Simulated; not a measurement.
Results of r²SCAN0 (plane waves, PAW) for rock-salt BaO.

Numerical settings: plane-wave cutoff 600 eV, 8×8×8 k mesh, scalar-relativistic PAW data made under PBE.

Computed at the level's own relaxed cell.

```
BaO
1.0
    0.00000     2.76002     2.76002
    2.76002     0.00000     2.76002
    2.76002     2.76002     0.00000
Ba O
1 1
Direct
  0.00000   0.00000   0.00000
  0.50000   0.50000   0.50000
```

Give the elastic tensor (Voigt notation, GPa, ions relaxed, in the Cartesian axes of the cell as printed).


```
  136.9    51.0    51.0     0.0     0.0     0.0
   51.0   136.9    51.0     0.0     0.0     0.0
   51.0    51.0   136.9     0.0     0.0     0.0
    0.0     0.0     0.0    36.1     0.0     0.0
    0.0     0.0     0.0     0.0    36.1     0.0
    0.0     0.0     0.0     0.0     0.0    36.1
```

Measured, for comparison: elastic constant C11 126 GPa, elastic constant C12 50.0 GPa, elastic constant C44 33.7 GPa (temperature not stated, not corrected to a static lattice; as tabulated in Oses et al. (2018), arXiv:1811.08464). Computed less measured: elastic constant C11 +9 %, elastic constant C12 +2.0 %, elastic constant C44 +7 %. A static lattice is as a rule a little smaller and stiffer than an uncorrected measurement, which can account for part of the excess, chiefly in C11; in rock-salt oxides C12 changes little with temperature.

The computed numbers hold no vibrational or temperature effects.
